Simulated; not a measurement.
**AlH2(CCH) (C2H3Al): one molecule under many settings**

Aim: run AlH2(CCH) (C2H3Al) under a spread of inputs, and see what each costs and gives.

The runs use an electronic-structure code, Gaussian basis; the settings change from run to run.

**1. The geometry**

The structure was relaxed beforehand with PBE-D4 in a triple-zeta def2 set.

6 atoms, charge 0, spin multiplicity 1.

Atoms are counted from 1 here; the program's logs count them from 0.

Bond lengths: Al1–H2 1.590 Å, Al1–H3 1.590 Å, Al1–C4 1.912 Å, C4–C5 1.222 Å, C5–H6 1.073 Å. Angles: H2–Al1–H3 122.5°, H2–Al1–C4 118.7°, H3–Al1–C4 118.8°, Al1–C4–C5 179.8°, C4–C5–H6 179.9°.

Coordinates:

```xyz
6
C2H3Al
Al    0.6438    1.1150    0.0084
H     2.2322    1.0774    0.0573
H    -0.1785    2.4748   -0.0287
C    -0.3138   -0.5395   -0.0059
C    -0.9243   -1.5986   -0.0124
H    -1.4593   -2.5291   -0.0187
```

**2. CAM-B3LYP/def2-TZVP**

Set apart from the defaults: a point charge of 2.00 e beside it, D3(BJ) dispersion, the search for lower states set to light.

in.yaml

```yaml
crystal:
  periodic: [false, false, false]
  atoms:
    - {symbol: Al, position_ang: [0.643833, 1.115031, 0.008434]}
    - {symbol: H, position_ang: [2.232151, 1.077363, 0.057298]}
    - {symbol: H, position_ang: [-0.178544, 2.474762, -0.028687]}
    - {symbol: C, position_ang: [-0.313798, -0.539473, -0.005936]}
    - {symbol: C, position_ang: [-0.924328, -1.598566, -0.012389]}
    - {symbol: H, position_ang: [-1.459324, -2.529126, -0.018720]}
basis:
  gaussian: {orbitals: def2-TZVP, point_charges: [{charge: 2.00, position_ang: [5.029, -0.993, 0.212]}]}
hamiltonian: {xc: {name: CAM-B3LYP}, dispersion: d3bj}
scf: {lower_state_search: light}
output: {forces: true}
```

Launch:

```bash
$ dft run in.yaml --threads 4 --pin off --events-out ev --progress --plain --max-ram 3916MiB
```

Standard output (excerpt; [...] marks lines left out):

```text
Functional definition: CAM-B3LYP
  name "CAM-B3LYP"
  cite "Yanai, Tew & Handy, Chem. Phys. Lett. 393, 51 (2004) doi:10.1016/j.cplett.2004.06.011"
  cite "Iikura, Tsuneda, Yanai & Hirao, J. Chem. Phys. 115, 3540 (2001) doi:10.1063/1.1383587"
  cite "Becke, Phys. Rev. A 38, 3098 (1988) doi:10.1103/PhysRevA.38.3098"
  cite "Lee, Yang & Parr, Phys. Rev. B 37, 785 (1988) doi:10.1103/PhysRevB.37.785"
  cite "Vosko, Wilk & Nusair, Can. J. Phys. 58, 1200 (1980) doi:10.1139/p80-159"
[...]
  # Exact exchange under (alpha + beta erf(omega r))/r, Becke's under what is left of 1/r.
[...]
751 factors; their error is unknown
213 factors; integrals over basis functions are off by at most 2.1e-5 eV
[...]
mean field -8718.17501944 eV, -320.3870225732 hartree, gradient 1.8e-5 eV, S^2 0.000000; 0 other end points of the search recorded, 0 dependent functions left out
[...]
reference -8718.17514412 eV, -320.3870271550 hartree; 14, 14 occupied and 103, 103 virtual orbitals, 751 factors
Total energy: -8718.24780013 eV, -320.3896972143 hartree
Atom 0 at     0.643833     1.115031     0.008434 Å, force    -1.564596     0.213425    -0.060591 eV/Å
Atom 1 at     2.232151     1.077363     0.057298 Å, force     0.714539    -0.464748     0.040108 eV/Å
Atom 2 at    -0.178544     2.474762    -0.028687 Å, force     0.529739    -0.297883     0.019989 eV/Å
Atom 3 at    -0.313798    -0.539473    -0.005936 Å, force    -0.067750    -1.243897     0.019629 eV/Å
Atom 4 at    -0.924328    -1.598566    -0.012389 Å, force     0.825887     1.268835     0.008896 eV/Å
Atom 5 at    -1.459324    -2.529126    -0.018720 Å, force     0.008177     0.236198    -0.002530 eV/Å
Dipole moment:    -0.608412    -0.043544    -0.021815 e Å
```

Run time: 1.6 s. Hardware: 4 threads of Arm Neoverse N1, shared host.

Largest force 1.580 eV/Å, dipole 2.93 D.

**3. LC-wPBE/def2-mTZVPP**

This run has unrestricted orbitals, atoms shaken by 0.15 Å, a point charge of 2.00 e beside it, the search for lower states set to off.

in.yaml

```yaml
crystal:
  periodic: [false, false, false]
  atoms:
    - {symbol: Al, position_ang: [0.674892, 0.938901, -0.091393]}
    - {symbol: H, position_ang: [2.097110, 0.942243, 0.243331]}
    - {symbol: H, position_ang: [-0.269786, 2.353246, -0.015407]}
    - {symbol: C, position_ang: [-0.295302, -0.599905, -0.014927]}
    - {symbol: C, position_ang: [-0.868926, -1.726587, -0.219595]}
    - {symbol: H, position_ang: [-1.458091, -2.356453, 0.108675]}
basis:
  gaussian: {orbitals: def2-mTZVPP, point_charges: [{charge: 2.00, position_ang: [5.272, 0.301, 0.934]}]}
magnetization: {spin_polarized: true, initial_magnetization: 0}
hamiltonian: {xc: {name: LC-wPBE}}
scf: {lower_state_search: off}
output: {forces: true}
```

The command is unchanged.

Standard output (excerpt; [...] marks lines left out):

```text
Functional definition: LC-wPBE
  name "LC-wPBE"
  cite "Vydrov & Scuseria, J. Chem. Phys. 125, 234109 (2006) doi:10.1063/1.2409292"
  cite "Heyd & Scuseria, J. Chem. Phys. 120, 7274 (2004) doi:10.1063/1.1668634"
  cite "Ernzerhof & Perdew, J. Chem. Phys. 109, 3313 (1998) doi:10.1063/1.476928"
  cite "Perdew, Burke & Ernzerhof, Phys. Rev. Lett. 77, 3865 (1996) doi:10.1103/PhysRevLett.77.3865"
  parent pbe
[...]
773 factors; their error is unknown
242 factors; integrals over basis functions are off by at most 2.5e-5 eV
[...]
mean field -8713.18894920 eV, -320.2037878713 hartree, gradient 4.8e-6 eV, S^2 0.000000; 0 other end points of the search recorded, 0 dependent functions left out
[...]
reference -8713.18894920 eV, -320.2037878716 hartree; 14, 14 occupied and 61, 61 virtual orbitals, 773 factors
Total energy: -8713.18894920 eV, -320.2037878716 hartree
Atom 0 at     0.674892     0.938901    -0.091393 Å, force    -3.520235     2.796036     0.106945 eV/Å
Atom 1 at     2.097110     0.942243     0.243331 Å, force     3.004491    -0.178225     0.377433 eV/Å
Atom 2 at    -0.269786     2.353246    -0.015407 Å, force     1.258470    -1.097897    -0.268314 eV/Å
Atom 3 at    -0.295302    -0.599905    -0.014927 Å, force    -2.512181    -6.994242    -1.970017 eV/Å
Atom 4 at    -0.868926    -1.726587    -0.219595 Å, force     8.078699    12.354344    -0.403078 eV/Å
Atom 5 at    -1.458091    -2.356453     0.108675 Å, force    -5.849514    -6.957275     2.230007 eV/Å
Dipole moment:    -0.441311    -0.201144    -0.197651 e Å
Checks for a lower state left out: stability, starts, cluster_reference, orbital_swaps, neighbouring_geometries, increment
```

Wall time 1.1 s (4 threads of Arm Neoverse N1, shared host).

Largest force 14.767 eV/Å, dipole 2.52 D, ⟨S²⟩ 0.000.

**4. wB97M-V/def2-mTZVPP**

This run has unrestricted orbitals, a grid of angular degree 23.

in.yaml

```yaml
crystal:
  periodic: [false, false, false]
  atoms:
    - {symbol: Al, position_ang: [0.643833, 1.115031, 0.008434]}
    - {symbol: H, position_ang: [2.232151, 1.077363, 0.057298]}
    - {symbol: H, position_ang: [-0.178544, 2.474762, -0.028687]}
    - {symbol: C, position_ang: [-0.313798, -0.539473, -0.005936]}
    - {symbol: C, position_ang: [-0.924328, -1.598566, -0.012389]}
    - {symbol: H, position_ang: [-1.459324, -2.529126, -0.018720]}
basis:
  gaussian: {orbitals: def2-mTZVPP, final_grid: {core_spheres: 8, valence_spheres: 7, degree: 23}}
magnetization: {spin_polarized: true, initial_magnetization: 0}
hamiltonian: {xc: {name: wB97M-V}}
output: {forces: true}
```

Same command.

Standard output (excerpt; [...] marks lines left out):

```text
Functional definition: wB97M-V
  name "wB97M-V"
  cite "Mardirossian & Head-Gordon, J. Chem. Phys. 144, 214110 (2016) doi:10.1063/1.4952647"
  cite "Becke, J. Chem. Phys. 107, 8554 (1997) doi:10.1063/1.475007"
  cite "Vydrov & Van Voorhis, J. Chem. Phys. 133, 244103 (2010) doi:10.1063/1.3521275"
  # Of w^i u^j: cxij and so on, Table III.
[...]
  gx(w, u) = 1 - cx + cx01*u + cx10*w
  gss(w, u) = css00 + css04*u^4 + css10*w + css20*w^2 + css43*w^4*u^3
  gos(w, u) = cos00 + cos10*w + (cos20 + cos21*u)*w^2 + (cos60 + cos61*u)*w^6
[...]
      + integral(e_c_pw_mod_opposite_spin*gos(b97_w_opposite, b97_u_opposite)) + vv10(b, c)
693 factors; integrals over basis functions are off by at most 1.8e-3 eV
168 factors; integrals over basis functions are off by at most 1.1e-5 eV
[...]
mean field -8716.93322132 eV, -320.3413873340 hartree, gradient 5.5e-5 eV, S^2 0.000000; 0 other end points of the search recorded, 0 dependent functions left out
[...]
reference -8716.93327123 eV, -320.3413891680 hartree; 14, 14 occupied and 61, 61 virtual orbitals, 693 factors
Total energy: -8716.93327123 eV, -320.3413891680 hartree
Atom 0 at     0.643833     1.115031     0.008434 Å, force     0.138174     0.239279     0.001422 eV/Å
Atom 1 at     2.232151     1.077363     0.057298 Å, force    -0.280621     0.006034    -0.008669 eV/Å
Atom 2 at    -0.178544     2.474762    -0.028687 Å, force     0.144353    -0.240942     0.006495 eV/Å
Atom 3 at    -0.313798    -0.539473    -0.005936 Å, force    -0.653636    -1.134131    -0.004435 eV/Å
Atom 4 at    -0.924328    -1.598566    -0.012389 Å, force     0.499926     0.861233     0.002922 eV/Å
Atom 5 at    -1.459324    -2.529126    -0.018720 Å, force     0.151804     0.268528     0.002265 eV/Å
Dipole moment:    -0.036175    -0.063941    -0.000097 e Å
```

Wall time 2.6 s (4 threads of Arm Neoverse N1, shared host).

Largest force 1.309 eV/Å, dipole 0.35 D, ⟨S²⟩ 0.000.

**5. CAM-B3LYP/def2-SVP**

Set apart from the defaults: atoms shaken by 0.03 Å, high accuracy, the search for lower states set to off.

in.yaml

```yaml
crystal:
  periodic: [false, false, false]
  atoms:
    - {symbol: Al, position_ang: [0.641370, 1.110878, -0.018968]}
    - {symbol: H, position_ang: [2.202878, 1.109937, 0.075049]}
    - {symbol: H, position_ang: [-0.234672, 2.470900, 0.006987]}
    - {symbol: C, position_ang: [-0.343133, -0.545952, -0.015307]}
    - {symbol: C, position_ang: [-0.926900, -1.627069, -0.025952]}
    - {symbol: H, position_ang: [-1.489467, -2.512610, -0.017509]}
basis:
  gaussian: {orbitals: def2-SVP}
hamiltonian: {xc: {name: CAM-B3LYP}}
accuracy: high
scf: {lower_state_search: off}
```

Same command.

Standard output (excerpt; [...] marks lines left out):

```text
Functional definition: CAM-B3LYP
  name "CAM-B3LYP"
  cite "Yanai, Tew & Handy, Chem. Phys. Lett. 393, 51 (2004) doi:10.1016/j.cplett.2004.06.011"
  cite "Iikura, Tsuneda, Yanai & Hirao, J. Chem. Phys. 115, 3540 (2001) doi:10.1063/1.1383587"
  cite "Becke, Phys. Rev. A 38, 3098 (1988) doi:10.1103/PhysRevA.38.3098"
  cite "Lee, Yang & Parr, Phys. Rev. B 37, 785 (1988) doi:10.1103/PhysRevB.37.785"
  cite "Vosko, Wilk & Nusair, Can. J. Phys. 58, 1200 (1980) doi:10.1139/p80-159"
[...]
  # Exact exchange under (alpha + beta erf(omega r))/r, Becke's under what is left of 1/r.
[...]
1232 factors; integrals over basis functions are off by at most 3.7e-9 eV
335 factors; integrals over basis functions are off by at most 2.6e-9 eV
[...]
mean field -8712.63707487 eV, -320.1835068640 hartree, gradient 3.5e-8 eV, S^2 0.000000; 0 other end points of the search recorded, 0 dependent functions left out
reference -8712.63709401 eV, -320.1835075675 hartree; 14, 14 occupied and 47, 47 virtual orbitals, 1232 factors
Total energy: -8712.63709401 eV, -320.1835075675 hartree
Checks for a lower state left out: stability, starts, cluster_reference, orbital_swaps, neighbouring_geometries, increment
```

Run time: 1.2 s. Hardware: 4 threads of Arm Neoverse N1, shared host.

**6. All runs side by side**

```tsv
level	charge	multiplicity	geometry	functions	energy (eV)	time
CAM-B3LYP/def2-TZVP	0	1	relaxed, point charge	117	-8718.248	1.6 s
LC-wPBE/def2-mTZVPP	0	1	shaken, point charge	75	-8713.189	1.1 s
wB97M-V/def2-mTZVPP	0	1	relaxed	75	-8716.933	2.6 s
CAM-B3LYP/def2-SVP	0	1	shaken	61	-8712.637	1.2 s
```

**7. What came out**

```
quantity                       value
    runs                           4
quickest  LC-wPBE/def2-mTZVPP, 1.1 s
 slowest  wB97M-V/def2-mTZVPP, 2.6 s
```

What this shows: The runs differ in state or geometry as well as level, so their energies can't be set against each other. wB97M-V/def2-mTZVPP took 2 times as long as LC-wPBE/def2-mTZVPP. The jobs differ in tasks and options as well as level. At the PBE-D4/def2-TZVP geometry and in the same state, the sound runs without point charges leave forces up to 1.31 eV/Å (wB97M-V/def2-mTZVPP).
